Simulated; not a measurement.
An input meant for cyclo-(PH)4 (P₄H₄) (charge 0, triplet).

```yaml
crystal:
  periodic: [false, false, false]
  atoms:
    - {symbol: P, position_ang: [-0.244766, -0.697484, -0.873529]}
    - {symbol: P, position_ang: [-0.332971, -0.882648, 0.707976]}
    - {symbol: P, position_ang: [0.960960, -0.034039, 0.637560]}
    - {symbol: P, position_ang: [0.181758, 0.652993, -0.509401]}
    - {symbol: H, position_ang: [-1.250765, -0.481652, -0.889542]}
    - {symbol: H, position_ang: [-0.978904, -0.078032, 0.721514]}
    - {symbol: H, position_ang: [0.649901, 0.587608, 1.197930]}
    - {symbol: H, position_ang: [0.972467, 0.706646, -1.164165]}
basis:
  gaussian: {orbitals: aug-cc-pVDZ}
magnetization: {spin_polarized: true, initial_magnetization: 2}
hamiltonian: {xc: {name: BHLYP}, dispersion: d3bjatm}
scf: {lower_state_search: full}
```

```sh
$ dft run in.yaml --threads 4 --pin off --events-out ev --progress --plain --max-ram 3916MiB
```

It prints (some lines left out):

```
Functional definition: BHLYP
  name "BHLYP"
  cite "Becke, J. Chem. Phys. 98, 1372 (1993) doi:10.1063/1.464304"
  cite "Becke, Phys. Rev. A 38, 3098 (1988) doi:10.1103/PhysRevA.38.3098"
  cite "Lee, Yang & Parr, Phys. Rev. B 37, 785 (1988) doi:10.1103/PhysRevB.37.785"
  parameter a = 0.5
  exchange = (1 - a)*b88_x + a*exact_x
  correlation = lyp_c
1452 factors; integrals over basis functions are off by at most 2.9e-4 eV
mean field evaluation 1: about -37147.4919 eV, gradient 4.0e1 eV
mean field evaluation 2: about -37147.7081 eV, gradient 3.9e1 eV
mean field evaluation 4: about -37156.4005 eV, gradient 2.9e0 eV
mean field evaluation 8: about -37156.4803 eV, gradient 5.2e-1 eV
mean field evaluation 16: about -37156.4910 eV, gradient 2.3e-2 eV
mean field evaluation 32: about -37156.4911 eV, gradient 5.4e-5 eV
mean field evaluation 64: about -36890.2415 eV, gradient 3.4e2 eV
mean field evaluation 96: about -37156.4910 eV, gradient 3.6e-2 eV
mean field evaluation 128: about -37156.4909 eV, gradient 4.4e-2 eV
mean field evaluation 160: about -37156.4828 eV, gradient 2.4e-1 eV
mean field evaluation 192: about -37155.9986 eV, gradient 9.7e-1 eV
mean field evaluation 224: about -37102.8340 eV, gradient 9.7e1 eV
mean field evaluation 256: about -37112.8195 eV, gradient 8.4e1 eV
mean field evaluation 288: about -37156.4911 eV, gradient 5.4e-5 eV
mean field evaluation 320: about -37156.4911 eV, gradient 1.9e-4 eV
mean field evaluation 352: about -37156.4911 eV, gradient 4.1e-4 eV
mean field -37156.49106621 eV, -1365.4758611090 hartree, gradient 3.5e-5 eV, S^2 2.013942; 14 other end points of the search recorded, 0 dependent functions left out
reference -37156.49122457 eV, -1365.4758669286 hartree; 33, 31 occupied and 111, 113 virtual orbitals, 1452 factors
Total energy: -37157.15560277 eV, -1365.5002823771 hartree
```

In this input the geometry is squeezed to about two thirds of its size. The run converged. The result belongs to that input, not to the species as meant.

Cost: the run behind this (8 atoms in its input) took 69 s of wall time on 4 threads of Arm Neoverse N1. The host was shared, and the program was a development build.
